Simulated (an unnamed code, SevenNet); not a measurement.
# How well does each level of theory give the elastic constant C12 of zinc-blende ZnTe?

Reference value: 40.7 GPa (measured, temperature not stated, not corrected to a static lattice; as tabulated in Oses et al. (2018), arXiv:1811.08464).

```
level (code)     value (GPa)  cell (Å³/atom)
---------------  -----------  --------------
SevenNet-l3i5           38.3           29.58
LDA (unnamed code)            44.2           26.93
PBE (unnamed code)               …           29.49
r²SCAN (unnamed code)         38.8           28.56
PBE0 (unnamed code)           37.6           28.92
```

Q: What belongs in the gaps?

A: 
- PBE (unnamed code), value (GPa): 33.4

Differences against the reference: SevenNet-l3i5 -5.9 %, LDA +8.6 %, PBE -17.9 %, r²SCAN -4.7 %, PBE0 -7.6 %.

The reference's temperature isn't stated, so close values are not ranked against it.

The measured value isn't corrected to a static lattice, so vibrations enter the comparison.  Each level is taken at its own relaxed cell. Cutoffs and k meshes differ between the levels. The unnamed code's density-functional and Hartree–Fock values are scalar-relativistic unless marked +SOC, with PAW data made under PBE.

Machine-learned potentials (SevenNet-l3i5) are trained on DFT data: a solid inside that data is no test of them.

Differences are worked out from the printed values.
